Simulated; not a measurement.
# CH (doublet): inputs that go wrong at distance C1–H2 = 1.240 Å

3 inputs are run for CH (doublet) as typed; the log has to tell whether the result can be used and what must change.

The runs use an electronic-structure code, Gaussian basis; the settings change from run to run.

16 further runs of the same task are left out: 1 for a known fault of the program, 10 that didn't finish, 5 set aside as unsound or not needed.

## Step 1: The system

The geometry derives from a PBE0/def2-TZVP stationary point (not a proven minimum). One bond is set to the value named and the two fragments are kept rigid.

2 atoms, charge 0, spin multiplicity 2.

Atoms are counted from 1 here; the program's logs count them from 0.

Bond lengths: C1–H2 1.240 Å.

## Step 2: Try 1

Input file in.yaml:

```yaml
crystal:
  periodic: [false, false, false]
  atoms:
    - {symbol: C, position_ang: [0.000000, 0.000000, 0.000000]}
    - {symbol: H, position_ang: [0.000000, 0.000000, 1.240000]}
basis:
  gaussian: {orbitals: "6-31++G**"}
magnetization: {spin_polarized: false, initial_magnetization: 1}
correlation: {method: sc_nevpt2, electrons: outside_noble_gas}
```

Run with:

```console
$ dft run in.yaml --threads 1 --pin off --events-out ev --progress --plain --max-ram 2393MiB
```

The log of the run:

```text
Error: this correlation method needs an active space: name one as the reference
```

It took 0.03 s on 1 thread of Arm Neoverse V1, shared host.

Diagnosis: The run was refused. This method needs an active space and has none. To mend it, add an active_space block.

## Step 3: Try 2

Input file in.yaml:

```yaml
crystal:
  periodic: [false, false, false]
  atoms:
    - {symbol: C, position_ang: [0.000000, 0.000000, 0.000000]}
    - {symbol: H, position_ang: [0.000000, 0.000000, 1.240000]}
basis:
  gaussian: {orbitals: STO-3G}
magnetization: {spin_polarized: false, initial_magnetization: 1}
correlation: {active_space: {ras: {orbitals: [2, 1, 2], electrons: 2, max_holes: 2, max_particles: 2}, fixed_orbitals: true}}
output: {forces: true}
```

Same command.

The log of the run:

```text
Functional definition: HF
  name "HF"
  cite "Fock, Z. Phys. 61, 126 (1930) doi:10.1007/BF01340294"
  parent pbe
  exchange = exact_x
  correlation = 0
71 factors; integrals over basis functions are off by at most 1.1e-5 eV
mean field evaluation 1: about -1027.5252 eV, gradient 3.6e0 eV
mean field evaluation 2: about -1027.5307 eV, gradient 3.5e0 eV
mean field evaluation 4: about -1027.5956 eV, gradient 1.1e-1 eV
mean field evaluation 8: about -1027.5956 eV, gradient 6.7e-6 eV
mean field -1027.59557168 eV, -37.7634407298 hartree, gradient 6.7e-6 eV, S^2 0.750000; 2 other end points of the search recorded, 0 dependent functions left out
reference -1027.59557168 eV, -37.7634407298 hartree; 4, 3 occupied and 2, 3 virtual orbitals, 71 factors
Error: 2 electrons in 5 orbitals form no window around the highest filled level of the reference
```

Wall time 0.06 s (1 thread of Arm Neoverse V1, shared host).

What is wrong: The run stopped with an error. The electron count of the restricted space is wrong. Cure: count the correlated electrons again.

## Step 4: Try 3

Input file in.yaml:

```yaml
crystal:
  periodic: [false, false, false]
  atoms:
    - {symbol: C, position_ang: [0.000000, 0.000000, 0.000000]}
    - {symbol: H, position_ang: [0.000000, 0.000000, 1.240000]}
basis:
  gaussian: {orbitals: 6-31G, fitting: {mean_field: def2-universal-jkfit}}
magnetization: {spin_polarized: false, initial_magnetization: 1}
hamiltonian: {xc: r2scan}
correlation: {active_space: {window: {electrons: 3, orbitals: 3}}}
accuracy: high
```

The command is unchanged.

The log of the run:

```text
Error: invalid value for `correlation.active_space`: it starts from restricted Hartree–Fock orbitals; set hamiltonian.xc: hf without magnetization.spin_polarized
```

It took 0.03 s on 1 thread of Arm Neoverse V1, shared host.

**Diagnosis.** The run was refused. An active space is asked on a functional's orbitals. Fix: start from Hartree-Fock.

## Step 5: Summary

| try | level | ended | cause | time |
| --- | --- | --- | --- | --- |
| 1 | 'sc_nevpt2'/6-31++G** | refused | this method needs an active space and has none | 0.03 s |
| 2 | CISD/STO-3G | stopped by an error | the electron count of the restricted space is wrong | 0.06 s |
| 3 | CASSCF(3,3)/6-31G | refused | an active space is asked on a functional's orbitals | 0.03 s |

2 refused, 1 stopped by an error.
